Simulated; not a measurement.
# LiPH2 (triplet): correlated methods under varied settings at distance P1–H4 = 4.883 Å

Aim: run LiPH2 (triplet) at one geometry under a spread of methods and options, and see what each costs and gives.

Computed with an electronic-structure code, Gaussian basis. Level: the settings change from run to run.

44 further runs of the same task are left out: 23 for a known fault of the program, 18 that didn't finish, 3 set aside as unsound or not needed.

### 1 The system

The geometry derives from a PBE0/def2-TZVP stationary point (not a proven minimum). One bond is set to the value named and the two fragments are kept rigid.

4 atoms, charge 0, spin multiplicity 3.

Atoms are counted from 1 here; the program's logs count them from 0.

Bond lengths: P1–H3 1.430 Å.

### 2 HF/6-31G

Input file in.yaml:

```yaml
crystal:
  periodic: [false, false, false]
  atoms:
    - {symbol: P, position_ang: [0.000000, 0.111226, 0.464473]}
    - {symbol: Li, position_ang: [0.000000, 0.082797, -2.601931]}
    - {symbol: H, position_ang: [0.000000, 0.588207, 1.812399]}
    - {symbol: H, position_ang: [0.000000, -4.576319, 1.832178]}
basis:
  gaussian: {orbitals: 6-31G}
magnetization: {spin_polarized: false, initial_magnetization: 2}
hamiltonian: {xc: hf}
output: {orbitals: {seedname: orbitals}}
```

Run with:

```bash
dft run in.yaml --threads 1 --pin off --events-out ev --progress --plain --max-ram 2393MiB
```

The log of the run:

```text
Functional definition: HF
  name "HF"
  cite "Fock, Z. Phys. 61, 126 (1930) doi:10.1007/BF01340294"
  parent pbe
  exchange = exact_x
  correlation = 0
330 factors; integrals over basis functions are off by at most 2.5e-4 eV
mean field evaluation 1: about -9499.0808 eV, gradient 8.1e0 eV
mean field evaluation 2: about -9499.0990 eV, gradient 8.1e0 eV
mean field evaluation 4: about -9500.8071 eV, gradient 2.5e0 eV
mean field evaluation 8: about -9500.8865 eV, gradient 1.0e0 eV
mean field evaluation 16: about -9500.9128 eV, gradient 3.6e-3 eV
mean field evaluation 32: about -9500.8640 eV, gradient 4.0e-1 eV
mean field evaluation 64: about -9500.7893 eV, gradient 6.9e-1 eV
mean field evaluation 96: about -9495.8634 eV, gradient 1.3e0 eV
mean field evaluation 128: about -9499.5639 eV, gradient 4.9e0 eV
mean field evaluation 160: about -9500.9108 eV, gradient 3.2e-1 eV
mean field -9500.91282928 eV, -349.1521065262 hartree, gradient 4.7e-6 eV, S^2 2.000000; 4 other end points of the search recorded, 0 dependent functions left out
reference -9500.91282928 eV, -349.1521065262 hartree; 11, 9 occupied and 15, 17 virtual orbitals, 330 factors
Total energy: -9500.91282928 eV, -349.1521065262 hartree
```

Run time: 0.33 s. Hardware: 1 thread of Intel Xeon at 2.60GHz, shared host.

### 3 HF/6-31G

in.yaml: that of step 2 with these lines changed.

```diff
@@ -11,2 +11,3 @@
 hamiltonian: {xc: hf}
+accuracy: high
 output: {orbitals: {seedname: orbitals}}
```

The command is unchanged.

The log of the run:

```text
Functional definition: HF
  name "HF"
  cite "Fock, Z. Phys. 61, 126 (1930) doi:10.1007/BF01340294"
  parent pbe
  exchange = exact_x
  correlation = 0
543 factors; integrals over basis functions are off by at most 3.4e-9 eV
mean field evaluation 1: about -9499.1067 eV, gradient 8.1e0 eV
mean field evaluation 2: about -9499.1222 eV, gradient 8.1e0 eV
mean field evaluation 4: about -9500.8168 eV, gradient 2.4e0 eV
mean field evaluation 8: about -9500.8775 eV, gradient 1.2e0 eV
mean field evaluation 16: about -9500.9129 eV, gradient 7.1e-7 eV
mean field evaluation 32: about -9500.8670 eV, gradient 2.3e-1 eV
mean field evaluation 64: about -9500.8118 eV, gradient 1.5e-1 eV
mean field evaluation 96: about -9495.8060 eV, gradient 3.1e0 eV
mean field evaluation 128: about -9499.2215 eV, gradient 4.6e0 eV
mean field evaluation 160: about -9500.9061 eV, gradient 5.4e-1 eV
mean field evaluation 192: about -9500.9129 eV, gradient 6.2e-6 eV
mean field -9500.91287739 eV, -349.1521082939 hartree, gradient 1.8e-8 eV, S^2 2.000000; 5 other end points of the search recorded, 0 dependent functions left out
reference -9500.91287739 eV, -349.1521082939 hartree; 11, 9 occupied and 15, 17 virtual orbitals, 543 factors
Total energy: -9500.91287739 eV, -349.1521082939 hartree
```

It took 0.51 s on 1 thread of Intel Xeon at 2.60GHz, shared host.

### 4 NEVPT4(SD)(6,4)/6-31G

in.yaml: that of step 3 with these lines changed.

```diff
@@ -10,4 +10,3 @@
 magnetization: {spin_polarized: false, initial_magnetization: 2}
-hamiltonian: {xc: hf}
-accuracy: high
-output: {orbitals: {seedname: orbitals}}
+hamiltonian: {pseudopotentials: {relativity: scalar}}
+correlation: {method: fic_nevpt4_sd, electrons: outside_noble_gas, active_space: {window: {electrons: 6, orbitals: 4}}}
```

The command is unchanged.

The log of the run:

```text
Functional definition: HF
  name "HF"
  cite "Fock, Z. Phys. 61, 126 (1930) doi:10.1007/BF01340294"
  parent pbe
  exchange = exact_x
  correlation = 0
333 factors; integrals over basis functions are off by at most 2.5e-4 eV
mean field evaluation 1: about -9518.9405 eV, gradient 7.9e0 eV
mean field evaluation 2: about -9518.9585 eV, gradient 8.0e0 eV
mean field evaluation 4: about -9520.6998 eV, gradient 2.9e0 eV
mean field evaluation 8: about -9520.7935 eV, gradient 1.7e0 eV
mean field evaluation 16: about -9520.8472 eV, gradient 1.4e-6 eV
mean field evaluation 32: about -9519.3573 eV, gradient 1.6e-1 eV
mean field evaluation 64: about -9520.7849 eV, gradient 1.1e0 eV
mean field evaluation 96: about -9512.1340 eV, gradient 1.3e1 eV
mean field evaluation 128: about -9519.6909 eV, gradient 9.3e0 eV
mean field evaluation 160: about -9520.8472 eV, gradient 2.0e-4 eV
mean field -9520.84718722 eV, -349.8846806685 hartree, gradient 2.0e-6 eV, S^2 2.000000; 11 other end points of the search recorded, 0 dependent functions left out
reference -9520.84718722 eV, -349.8846806685 hartree; 11, 9 occupied and 15, 17 virtual orbitals, 333 factors
state -9520.84718722 eV, -349.8846806685 hartree
state -9520.84718722 eV, -349.8846806685 hartree; corrected -9522.44832637 eV, -349.9435214466 hartree
WARN: 2 active orbitals are nearly empty or full. The corrections depend on them more than the energy does, and are more stable in an active space without them
Total energy: -9522.44832637 eV, -349.9435214466 hartree
Relativity: scalar
```

Run time: 1.1 s. Hardware: 1 thread of Intel Xeon at 2.60GHz, shared host.

From the report: 6 determinants; active occupations 2.00, 2.00, 1.00, 1.00. The report marks this result as in doubt.

### 5 CASCI(6,6)/STO-3G

Input file in.yaml:

```yaml
crystal:
  periodic: [false, false, false]
  atoms:
    - {symbol: P, position_ang: [0.000000, 0.111226, 0.464473]}
    - {symbol: Li, position_ang: [0.000000, 0.082797, -2.601931]}
    - {symbol: H, position_ang: [0.000000, 0.588207, 1.812399]}
    - {symbol: H, position_ang: [0.000000, -4.576319, 1.832178]}
basis:
  gaussian: {orbitals: STO-3G}
magnetization: {spin_polarized: false, initial_magnetization: 2}
correlation: {active_space: {window: {electrons: 6, orbitals: 6}, fixed_orbitals: true}}
scf: {lower_state_search: off}
```

Launched as before.

The log of the run:

```text
Functional definition: HF
  name "HF"
  cite "Fock, Z. Phys. 61, 126 (1930) doi:10.1007/BF01340294"
  parent pbe
  exchange = exact_x
  correlation = 0
these checks for a lower state are left out or cut short: stability, starts, cluster_reference, orbital_swaps, neighbouring_geometries, increment
173 factors; integrals over basis functions are off by at most 2.6e-4 eV
mean field evaluation 1: about -9381.0166 eV, gradient 1.1e1 eV
mean field evaluation 2: about -9381.0367 eV, gradient 1.1e1 eV
mean field evaluation 4: about -9391.0605 eV, gradient 6.4e0 eV
mean field evaluation 8: about -9391.9219 eV, gradient 1.3e0 eV
mean field evaluation 16: about -9391.9643 eV, gradient 9.5e-7 eV
mean field -9391.96428080 eV, -345.1483212173 hartree, gradient 1.7e-6 eV, S^2 2.000000; 0 other end points of the search recorded, 0 dependent functions left out
reference -9391.96428080 eV, -345.1483212173 hartree; 11, 9 occupied and 5, 7 virtual orbitals, 173 factors
state -9392.83872281 eV, -345.1804563684 hartree
Total energy: -9392.83872281 eV, -345.1804563684 hartree
Checks for a lower state left out: stability, starts, cluster_reference, orbital_swaps, neighbouring_geometries, increment
```

Wall time 0.09 s (1 thread of Intel Xeon at 2.60GHz, shared host).

From the report: 192 determinants; active occupations 2.00, 1.00, 1.00, 1.00, 1.00, 0.00.

### 6 MP2 on ROHF/6-31++G**

in.yaml: that of step 5 with these lines changed.

```diff
@@ -8,5 +8,4 @@
 basis:
-  gaussian: {orbitals: STO-3G}
+  gaussian: {orbitals: "6-31++G**"}
 magnetization: {spin_polarized: false, initial_magnetization: 2}
-correlation: {active_space: {window: {electrons: 6, orbitals: 6}, fixed_orbitals: true}}
-scf: {lower_state_search: off}
+correlation: {method: mp2, electrons: outside_noble_gas}
```

Same command.

The log of the run:

```text
Functional definition: HF
  name "HF"
  cite "Fock, Z. Phys. 61, 126 (1930) doi:10.1007/BF01340294"
  parent pbe
  exchange = exact_x
  correlation = 0
491 factors; integrals over basis functions are off by at most 8.6e-4 eV
mean field evaluation 1: about -9499.5671 eV, gradient 7.9e0 eV
mean field evaluation 2: about -9499.5743 eV, gradient 8.0e0 eV
mean field evaluation 4: about -9501.2974 eV, gradient 3.6e0 eV
mean field evaluation 8: about -9501.4463 eV, gradient 1.7e0 eV
mean field evaluation 16: about -9501.5154 eV, gradient 3.8e-3 eV
mean field evaluation 32: about -9498.8989 eV, gradient 3.2e0 eV
mean field evaluation 64: about -9501.5118 eV, gradient 6.2e-1 eV
mean field evaluation 96: about -9497.0251 eV, gradient 5.1e0 eV
mean field evaluation 128: about -9501.5152 eV, gradient 6.6e-2 eV
mean field -9501.51543562 eV, -349.1742519006 hartree, gradient 1.3e-6 eV, S^2 2.000000; 10 other end points of the search recorded, 0 dependent functions left out
mean field evaluation 160: about -9501.9707 eV, gradient 4.6e-1 eV
unrestricted determinant -9502.03449779 eV, -349.1933270835 hartree, S^2 2.9723
6 core orbitals not correlated: weight in the atoms' cores, before any rotation towards them, 1.000 or more for the frozen orbitals, at most 0.000 for the correlated occupied ones
reference -9501.51543562 eV, -349.1742519006 hartree; 5, 3 occupied and 43, 45 virtual orbitals, 491 factors
second order -2.75564209 eV of doubles, -0.05476228 eV of singles
Total energy: -9504.32583999 eV, -349.2775323560 hartree
```

Run time: 1.3 s. Hardware: 1 thread of Intel Xeon at 2.60GHz, shared host.

### 7 CCSDT(Q)/B on UHF/6-31G*

in.yaml: that of step 6 with these lines changed.

```diff
@@ -8,4 +8,5 @@
 basis:
-  gaussian: {orbitals: "6-31++G**"}
-magnetization: {spin_polarized: false, initial_magnetization: 2}
-correlation: {method: mp2, electrons: outside_noble_gas}
+  gaussian: {orbitals: "6-31G*", fitting: {mean_field: def2-universal-jkfit}}
+magnetization: {spin_polarized: true, initial_magnetization: 2}
+correlation: {method: ccsdt_q_b, electrons: outside_noble_gas}
+scf: {lower_state_search: off}
```

Launched as before.

The log of the run:

```text
Functional definition: HF
  name "HF"
  cite "Fock, Z. Phys. 61, 126 (1930) doi:10.1007/BF01340294"
  parent pbe
  exchange = exact_x
  correlation = 0
these checks for a lower state are left out or cut short: stability, starts, cluster_reference, orbital_swaps, neighbouring_geometries, increment
215 factors; integrals over basis functions are off by at most 2.9e-1 eV
mean field evaluation 1: about -9497.7998 eV, gradient 7.9e0 eV
mean field evaluation 2: about -9500.7073 eV, gradient 6.0e0 eV
mean field evaluation 4: about -9501.6510 eV, gradient 1.6e0 eV
mean field evaluation 8: about -9501.8966 eV, gradient 4.7e-1 eV
mean field -9501.93409982 eV, -349.1896375262 hartree, gradient 2.2e-6 eV, S^2 2.978731; 0 other end points of the search recorded, 0 dependent functions left out
6 core orbitals not correlated: weight in the atoms' cores, before any rotation towards them, 1.000 or more for the frozen orbitals, at most 0.000 for the correlated occupied ones
reference -9501.93409982 eV, -349.1896375262 hartree; 5, 3 occupied and 27, 29 virtual orbitals, 215 factors
second order -1.97199116 eV of doubles, -0.00000000 eV of singles
cycle   1  -2.37430228 eV  change   -4.0e-1 eV  update   6.3e-2
cycle   2  -2.61801409 eV  change   -2.4e-1 eV  update   3.3e-2
cycle   3  -2.63558512 eV  change   -1.8e-2 eV  update   2.6e-2
cycle   4  -2.65339717 eV  change   -1.8e-2 eV  update   2.4e-2
cycle   5  -2.66164308 eV  change   -8.2e-3 eV  update   2.2e-2
cycle   6  -2.69755991 eV  change   -3.6e-2 eV  update   2.0e-2
cycle   7  -2.73019705 eV  change   -3.3e-2 eV  update   1.4e-2
cycle   8  -2.74332954 eV  change   -1.3e-2 eV  update   8.1e-3
cycle   9  -2.74289953 eV  change    4.3e-4 eV  update   5.5e-3
cycle  10  -2.74896494 eV  change   -6.1e-3 eV  update   4.7e-3
cycle  11  -2.74988028 eV  change   -9.2e-4 eV  update   4.2e-3
cycle  12  -2.75348819 eV  change   -3.6e-3 eV  update   4.1e-3
cycle  13  -2.75536864 eV  change   -1.9e-3 eV  update   3.7e-3
cycle  14  -2.75822494 eV  change   -2.9e-3 eV  update   3.6e-3
cycle  15  -2.76162977 eV  change   -3.4e-3 eV  update   3.3e-3
cycle  16  -2.76653899 eV  change   -4.9e-3 eV  update   3.0e-3
cycle  17  -2.77197331 eV  change   -5.4e-3 eV  update   2.4e-3
cycle  18  -2.77407928 eV  change   -2.1e-3 eV  update   1.6e-3
cycle  19  -2.77684919 eV  change   -2.8e-3 eV  update   1.2e-3
cycle  20  -2.77651233 eV  change    3.4e-4 eV  update   9.7e-4
cycle  21  -2.77671277 eV  change   -2.0e-4 eV  update   6.9e-4
cycle  22  -2.77670734 eV  change    5.4e-6 eV  update   4.8e-4
cycle  23  -2.77689449 eV  change   -1.9e-4 eV  update   3.5e-4
cycle  24  -2.77709975 eV  change   -2.1e-4 eV  update   2.3e-4
cycle  25  -2.77698663 eV  change    1.1e-4 eV  update   1.6e-4
cycle  26  -2.77689083 eV  change    9.6e-5 eV  update   9.5e-5
cycle  27  -2.77682420 eV  change    6.7e-5 eV  update   5.6e-5
cycle  28  -2.77682518 eV  change   -9.8e-7 eV  update   3.1e-5
cycle  29  -2.77683377 eV  change   -8.6e-6 eV  update   2.2e-5
cycle  30  -2.77682824 eV  change    5.5e-6 eV  update   1.7e-5
cycle  31  -2.77681966 eV  change    8.6e-6 eV  update   1.4e-5
cycle  32  -2.77681535 eV  change    4.3e-6 eV  update   1.2e-5
cycle  33  -2.77681655 eV  change   -1.2e-6 eV  update   1.1e-5
cycle  34  -2.77681543 eV  change    1.1e-6 eV  update   1.0e-5
cycle  35  -2.77681132 eV  change    4.1e-6 eV  update   9.3e-6
cycle  36  -2.77680623 eV  change    5.1e-6 eV  update   8.7e-6
cycle  37  -2.77680056 eV  change    5.7e-6 eV  update   8.3e-6
cycle  38  -2.77679649 eV  change    4.1e-6 eV  update   7.6e-6
cycle  39  -2.77679312 eV  change    3.4e-6 eV  update   6.9e-6
cycle  40  -2.77679155 eV  change    1.6e-6 eV  update   6.3e-6
cycle  41  -2.77678880 eV  change    2.8e-6 eV  update   6.0e-6
cycle  42  -2.77678835 eV  change    4.5e-7 eV  update   5.5e-6
cycle  43  -2.77679116 eV  change   -2.8e-6 eV  update   4.9e-6
cycle  44  -2.77679336 eV  change   -2.2e-6 eV  update   4.1e-6
cycle  45  -2.77679431 eV  change   -9.5e-7 eV  update   3.2e-6
cycle  46  -2.77679522 eV  change   -9.1e-7 eV  update   2.7e-6
cycle  47  -2.77679776 eV  change   -2.5e-6 eV  update   2.3e-6
cycle  48  -2.77680152 eV  change   -3.8e-6 eV  update   1.8e-6
cycle  49  -2.77680360 eV  change   -2.1e-6 eV  update   1.3e-6
cycle  50  -2.77680439 eV  change   -7.9e-7 eV  update   9.3e-7
cycle  51  -2.77680489 eV  change   -5.0e-7 eV  update   6.5e-7
cycle  52  -2.77680521 eV  change   -3.2e-7 eV  update   5.3e-7
cycle  53  -2.77680572 eV  change   -5.1e-7 eV  update   4.7e-7
cycle  54  -2.77680620 eV  change   -4.8e-7 eV  update   3.9e-7
cycle  55  -2.77680661 eV  change   -4.1e-7 eV  update   3.1e-7
cycle  56  -2.77680671 eV  change   -1.1e-7 eV  update   2.5e-7
cycle  57  -2.77680686 eV  change   -1.4e-7 eV  update   2.1e-7
cycle  58  -2.77680687 eV  change   -1.8e-8 eV  update   1.8e-7
perturbative correction -0.00720963 eV, -0.0002649489 hartree
Total energy: -9504.71811632 eV, -349.2919482455 hartree
Checks for a lower state left out: stability, starts, cluster_reference, orbital_swaps, neighbouring_geometries, increment
```

It took 11 s on 1 thread of Intel Xeon at 2.60GHz, shared host.

From the report: ⟨S²⟩ of the determinant 2.979 (pure triplet: 2.00); correlation -2.7840 eV; T1 0.195; largest double amplitude 0.22. The determinant is far from a pure spin state, so its energy mixes those of several spin states (harmless only where they are near-degenerate, as at dissociation).

### 8 The runs in one table

Where basis and cores are those of an earlier FCI/6-31G run (-9502.7711 eV), and the state is the same kind, the miss against it is given. † marks a result that the program doubts.

| level | correlated | functions | energy (eV) | from FCI (meV) | time |
| --- | --- | --- | --- | --- | --- |
| HF/6-31G |  | 26 | -9500.9128 | 1858.2 | 0.33 s |
| HF/6-31G |  | 26 | -9500.9129 | 1858.2 | 0.51 s |
| NEVPT4(SD)(6,4)/6-31G (relativity set) † | outside noble gas | 26 | -9522.4483 |  | 1.1 s |
| CASCI(6,6)/STO-3G |  | 16 | -9392.8387 |  | 0.09 s |
| MP2 on ROHF/6-31++G** | outside noble gas | 54 | -9504.3258 |  | 1.3 s |
| CCSDT(Q)/B on UHF/6-31G* | outside noble gas | 38 | -9504.7181 |  | 11 s |

### 9 What came out

| quantity | value |
| --- | --- |
| runs | 6 |
| quickest | CASCI(6,6)/STO-3G, 0.09 s |
| slowest | CCSDT(Q)/B on UHF/6-31G*, 11 s |

In words: Total energies in different bases, with other cores or another treatment of relativity can't be set against each other. CCSDT(Q)/B on UHF/6-31G* took 117 times as long as CASCI(6,6)/STO-3G; the jobs differ in more than the method. Hartree-Fock, CASSCF and CASCI lack dynamic correlation by design.
